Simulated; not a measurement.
bcc V, relaxed (plane waves) with several semilocal functionals. Each gives its own volume and its own bulk modulus:

```json
[
 {"level": "LDA", "V0 (Å³/atom)": "12.528", "bulk modulus B0 (GPa)": "209", "ln V0": "2.5280", "ln B0": "5.3423"},
 {"level": "PBEsol", "V0 (Å³/atom)": "12.951", "bulk modulus B0 (GPa)": "197", "ln V0": "2.5612", "ln B0": "5.2832"},
 {"level": "r²SCAN+rVV10", "V0 (Å³/atom)": "13.167", "bulk modulus B0 (GPa)": "197", "ln V0": "2.5777", "ln B0": "5.2832"},
 {"level": "PBE", "V0 (Å³/atom)": "13.458", "bulk modulus B0 (GPa)": "182", "ln V0": "2.5996", "ln B0": "5.2040"},
 {"level": "RPBE", "V0 (Å³/atom)": "13.784", "bulk modulus B0 (GPa)": "172", "ln V0": "2.6235", "ln B0": "5.1475"},
 {"level": "BLYP", "V0 (Å³/atom)": "13.845", "bulk modulus B0 (GPa)": "169", "ln V0": "2.6279", "ln B0": "5.1299"}
]
```

**Question.** Fit a straight line to ln B0 against ln V0. What does it predict for r²SCAN-D4, whose volume is 13.185 Å³/atom?

**Answer.** With x = ln V0 and y = ln B0: means 2.58632 and 5.23168; Σ(Δx Δy) = -0.0159, Σ(Δx²) = 0.00739, so the slope is -2.15. At x = 2.5791 the line gives y = 5.23168 + (-2.15) × (2.5791 − 2.58632) = 5.2472, or 190 GPa. The run with r²SCAN-D4 gives 196 GPa, +3.2 % from the line. The rows used scatter about it by up to 3.4 %, while the largest value lies 24 % above the smallest. For comparison, PBE's own equation of state has B′ = 3.8, the slope −d ln B/d ln V at a fixed functional.

Measured: 161 GPa (measured, corrected for temperature and zero-point phonon effects, sources range from 159 to 166; as tabulated in Levämäki et al. (2014), arXiv:1402.3671).

The crystal itself was run without spin with LDA, PBEsol, r²SCAN+rVV10, r²SCAN-D4, PBE, RPBE, BLYP.

The program's density-functional and Hartree–Fock values are scalar-relativistic unless marked +SOC, with PAW data made under PBE.

The program is an electronic-structure code.
